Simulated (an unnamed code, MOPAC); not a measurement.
## How well does each level of theory give the lattice constant a of zinc-blende HgS (metastable phase)?

Reference value: 5.841 Å (measured, 295 K, no zero-point or thermal correction; as tabulated in Cardona et al. (2009), arXiv:0908.2634).

| level (code) | value (Å) | difference (%) |
|---|---|---|
| MNDO semi-empirical Hartree-Fock (MOPAC) | 5.546 | -5.05 |
| LDA (unnamed code) | 5.812 | -0.50 |
| PBE (unnamed code) | 5.991 | +2.57 |
| PBE0 (unnamed code) | 5.919 | +1.34 |
| Hartree–Fock (unnamed code) | 6.062 | +3.78 |

The reference is not for a static lattice or low temperature, so close values are not ranked against it. Off by more than 1.25 %, or 1.75 % on the side where a correction would as a rule narrow the miss (bounds picked here): MNDO semi-empirical Hartree-Fock (MOPAC) (-5.05 %), Hartree–Fock (+3.78 %), PBE (+2.57 %), PBE0 (+1.34 %).

The reference isn't brought to a static lattice, while the calculations are for one, so the differences are not the levels' errors alone. A static lattice is as a rule a little smaller than the measured one.  Density-functional levels without +SOC have no spin–orbit coupling. MNDO semi-empirical Hartree-Fock (MOPAC): the method was fitted mainly to molecules. MNDO semi-empirical Hartree-Fock (MOPAC): the run uses a supercell at the zone centre in place of a k mesh. Hartree–Fock: the cell's volume is over a tenth larger than the measured one, in the same zinc-blende structure; the level leaves out electron correlation. Cutoffs and k meshes differ between the levels. The unnamed code's density-functional and Hartree–Fock values are scalar-relativistic unless marked +SOC, with PAW data made under PBE.

Differences are worked out from the printed values.

The unnamed code is a program for electronic structure.
